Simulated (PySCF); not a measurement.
# chloroform: ΔSCF against reference XPS values

Measured values to reproduce (core binding energies): C 1s of C2 295.14 eV [1]; C 1s of C2 295.16 eV [2]. Sources and the comparison follow the method.

Compound: chloroform, CHCl₃.
Numbering: `[Cl:1][CH:2]([Cl:3])[Cl:4]`

Geometry (GFN2-xTB, Å), atoms numbered from 1 in this order:
```
atom  x, y, z in Å
Cl1   -0.6063    1.5492   -0.4907
C2    -0.0064    0.0005    0.1189
Cl3   -0.9875   -1.3275   -0.5167
Cl4    1.6891   -0.2202   -0.3364
H5    -0.0803    0.0008    1.2077
```

Method: PySCF 2.14.0, delta-SCF UKS SCAN, pcX-2 on the ionised atom, pcseg-1 elsewhere, spin-free X2C. Each binding energy is the total energy of the core-ionised species, with the hole localised on one atom, minus that of the ground state; both are solved self-consistently, so orbital relaxation is included.

```csv
atom,environment,level,this calculation (eV),reference (eV),difference (eV),source
C2,CCl3 carbon,C 1s,295.62,295.14,+0.48,[1]
C2,CCl3 carbon,C 1s,295.62,295.16,+0.46,[2]
```

[1] measured, gas; Wang, Chong, Molecules 2025, 30, 2887 (The role of exchange energy in modeling core-electron binding energies of strongly polar bonds) Note: vertical.
[2] measured, gas; Thomas, Saethre, Boerve, Bozek, Huttula, Kukk, J. Phys. Chem. A 2004, 108, 4983 (carbon 1s photoelectron spectroscopy of halomethanes) Note: vertical.

**Question.** How far is it from the measured entries?

**Answer.** Over the 2 different measured values (1 distinct line) the mean signed difference is +0.47 eV, the mean unsigned one 0.47 eV and the largest 0.48 eV. The calculation is vertical and has no vibrational structure, and measured positions depend on the energy calibration.

**Question.** What does the calculation give for the levels without a reference value here?

**Answer.** Cl1/Cl3/Cl4 Cl 1s 2829.50 eV; Cl1/Cl3/Cl4 Cl 2p3/2 206.93 eV.

The first atom of each set that the bonding makes equivalent was ionised and stands for the set. Spin–orbit and ligand-field terms were added within each 2p shell after the spin-free SCF. 2p1/2 minus 2p3/2 (ligand field included): Cl 1.65 eV. Isolated species at its GFN2-xTB geometry, gas phase.

The PySCF run behind this (5 atoms in its input) needed 6.8 s of wall time on one thread (processor not recorded).
